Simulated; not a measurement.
Results of Hartree–Fock (PAW) for rock-salt ScN.

Settings: plane-wave cutoff 460 eV, 10×10×10 k mesh, Fermi–Dirac smearing 0.01 eV, scalar-relativistic PAW data made under PBE.

Cell (relaxed at this level):

Space group Fm-3m (No. 225); a = 4.5618 Å, b = 4.5618 Å, c = 4.5618 Å, α = 90.00°, β = 90.00°, γ = 90.00°

```json
[
 {"atom": "Sc", "site": "4a", "symmetry": "m-3m", "x": "0.0000", "y": "0.0000", "z": "0.0000"},
 {"atom": "N", "site": "4b", "symmetry": "m-3m", "x": "0.5000", "y": "0.5000", "z": "0.5000"}
]
```
(The calculation used a cell of 2 atoms; values per cell refer to that cell.)

Task: What does this level give for the bulk modulus, band gap, direct gap at Γ and pressure derivative B′ of the bulk modulus?

Result: 
* **bulk modulus**: 218 GPa
* **band gap**: 8.03 eV (on the SCF k mesh) (indirect)
* **direct gap at Γ**: 11.61 eV
* **pressure derivative B′ of the bulk modulus**: 3.9

Measured, for comparison: band gap 0.9 ± 0.1 eV (temperature not stated, not corrected to a static lattice, indirect Γ-X, our sources range from 0.90 to 1.30; as tabulated in Qteish et al. (2006), arXiv:cond-mat/0611435). Computed (rounded) less measured: band gap not scored (sources differ).

Static lattice: no zero-point or thermal effects.

The result took very roughly 17 core-minutes.
